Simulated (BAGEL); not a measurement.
**HBS (hydrogen boron sulfide) at HF/def2-TZVPPD (density fitting with cc-pvqz-jkfit)**

Aim: the vertical singlet–triplet gap of HBS (hydrogen boron sulfide) at HF/def2-TZVPPD (density fitting with cc-pvqz-jkfit), from 2 runs. 

The calculation is run with BAGEL 1.2.2.

3 further runs of the same task are left out: 3 set aside as unsound or not needed.

**Measured values to compare with.**

From NIST CCCBDB, for the gas: dipole moment 1.3 D.

How close the calculation comes is told below.

## (1) The structure to begin with

HBS: 3 atoms, total charge 0, spin state singlet. SMILES: `B=S`. The coordinates come from a PBE0-D4/def2-TZVP relaxation.

Bond lengths: B1–S2 1.598 Å, B1–H3 1.175 Å. Angles: S2–B1–H3 180.0°.

## (2) A single-point energy at HF/def2-TZVPPD (density fitting with cc-pvqz-jkfit)

Contents of hf.json:

```json
{ "bagel" : [

{
  "title" : "molecule",
  "basis" : "def2-tzvppd.json",
  "df_basis" : "cc-pvqz-jkfit",
  "angstrom" : "true",
  "geometry" : [
    { "atom" : "B", "xyz" : [   -0.038660,   -0.014560,    0.134750 ] },
    { "atom" : "S", "xyz" : [    0.399170,    0.147640,   -1.393290 ] },
    { "atom" : "H", "xyz" : [   -0.360510,   -0.133080,    1.258530 ] }
  ]
},
{ "title" : "hf" },
{ "title" : "print", "file" : "orbitals.molden", "orbitals" : "true" }

]}
```

The basis set def2-TZVPPD is read from a file made from the Basis Set Exchange's data (not shown).

Command:

```console
$ BAGEL_NUM_THREADS=1 BAGEL hf.json > hf.out
```

Standard output:

```text
* using 1 threads per process

  ===============================================================
  ===============================================================

  *** Geometry ***

  { "atom" : "B", "xyz" : [     -0.073057,     -0.027514,      0.254641 ] },
  { "atom" : "S", "xyz" : [      0.754322,      0.278999,     -2.632937 ] },
  { "atom" : "H", "xyz" : [     -0.681265,     -0.251485,      2.378277 ] },

  Number of auxiliary basis functions:      305

  Since a DF basis is specified, we compute 2- and 3-index integrals:
    o Being stored without compression. Storage requirement is 0.027 GB

  Number of basis functions:      105
  Number of electrons      :       22

    * METHOD: MOLECULE                             0.09

  *** RHF ***

  === Nuclear Repulsion ===
    31.8010848270

      * DIIS with orbital gradients will be used.

  === RHF iteration (def2-tzvppd.json) ===
      0       -422.76863237          0.01195747           0.02
      1       -422.81321977          0.00694758           0.02
      2       -422.82941987          0.00151124           0.02
      3       -422.83037340          0.00030199           0.02
      4       -422.83040776          0.00005443           0.02
      5       -422.83041017          0.00001836           0.02
      6       -422.83041050          0.00000435           0.03
      7       -422.83041052          0.00000078           0.03
      8       -422.83041052          0.00000016           0.03
      9       -422.83041052          0.00000008           0.03
     10       -422.83041052          0.00000002           0.03
     11       -422.83041052          0.00000000           0.03
    * SCF iteration converged.

    * Permanent dipole moment:
           (    0.215879,     0.079969,    -0.753430) a.u.

    * METHOD: HF                                   0.39

    * METHOD: PRINT                                0.02

  ===============================================================
```

It took 0.66 s on 1 thread of Arm Neoverse V2, shared host.

## (3) The triplet

Contents of input.json:

```json
{ "bagel": [

{
  "title": "molecule",
  "basis": "def2-tzvppd.json",
  "df_basis": "cc-pvqz-jkfit",
  "angstrom": true,
  "geometry": [
    { "atom": "B", "xyz": [   -0.038660,   -0.014560,    0.134750 ] },
    { "atom": "S", "xyz": [    0.399170,    0.147640,   -1.393290 ] },
    { "atom": "H", "xyz": [   -0.360510,   -0.133080,    1.258530 ] }
  ]
},
{ "title": "uhf", "nopen": 2 },
{ "title": "print", "file": "orbitals.molden", "orbitals": true }

]}
```

The basis set def2-TZVPPD is read from a file made from the Basis Set Exchange's data (not shown).

Command:

```console
$ BAGEL_NUM_THREADS=1 BAGEL input.json > input.out
```

Standard output:

```text
* using 1 threads per process

  ===============================================================
  ===============================================================

  *** Geometry ***

  { "atom" : "B", "xyz" : [     -0.073057,     -0.027514,      0.254641 ] },
  { "atom" : "S", "xyz" : [      0.754322,      0.278999,     -2.632937 ] },
  { "atom" : "H", "xyz" : [     -0.681265,     -0.251485,      2.378277 ] },

  Number of auxiliary basis functions:      305

  Since a DF basis is specified, we compute 2- and 3-index integrals:
    o Being stored without compression. Storage requirement is 0.027 GB

  Number of basis functions:      105
  Number of electrons      :       22

    * METHOD: MOLECULE                             0.09

  *** Open-shell HF ***

  === Nuclear Repulsion ===
    31.8010848270

      * DIIS with orbital gradients will be used.

  === UHF iteration (def2-tzvppd.json) ===
      0       -422.65563749          0.01489940           0.05
      1       -422.68943538          0.00442527           0.05
      2       -422.69371507          0.00139641           0.05
      3       -422.69467510          0.00046832           0.05
      4       -422.69480431          0.00016707           0.05
      5       -422.69487783          0.00003296           0.05
      6       -422.69488372          0.00001210           0.05
      7       -422.69488529          0.00000607           0.05
      8       -422.69488614          0.00000201           0.05
      9       -422.69488641          0.00000089           0.05
     10       -422.69488648          0.00000059           0.05
     11       -422.69488654          0.00000030           0.05
     12       -422.69488655          0.00000012           0.05
     13       -422.69488655          0.00000005           0.05
     14       -422.69488655          0.00000002           0.05
     15       -422.69488655          0.00000001           0.05
     16       -422.69488655          0.00000001           0.05
    * SCF iteration converged.

    * S^2 (UHF) is 2.0297

    * Permanent dipole moment:
           (   -0.013587,    -0.005442,     0.047126) a.u.

    * METHOD: UHF                                  1.01

    * METHOD: PRINT                                0.02

  ===============================================================
```

It took 1.3 s on 1 thread of Arm Neoverse V2, shared host.

## (4) Results

At HF/def2-TZVPPD (density fitting with cc-pvqz-jkfit):

```
                                        quantity          value
                           singlet: total energy  -422.83041 Eh
                          singlet: dipole moment         2.00 D
                            singlet: HOMO energy      -10.96 eV
                            singlet: LUMO energy        1.11 eV
                          singlet: HOMO–LUMO gap       12.07 eV
                           triplet: total energy  -422.69489 Eh
                          triplet: dipole moment         0.13 D
                                   triplet: ⟨S²⟩          2.030
vertical energy of the triplet above the singlet       3.688 eV
```

**Reading.** At this shape the triplet lies 3.69 eV (85 kcal/mol) above the singlet. At HF/def2-TZVPPD: The measured dipole moment is 1.30 D (NIST CCCBDB); the computed value is 0.70 D (54 %) too high.
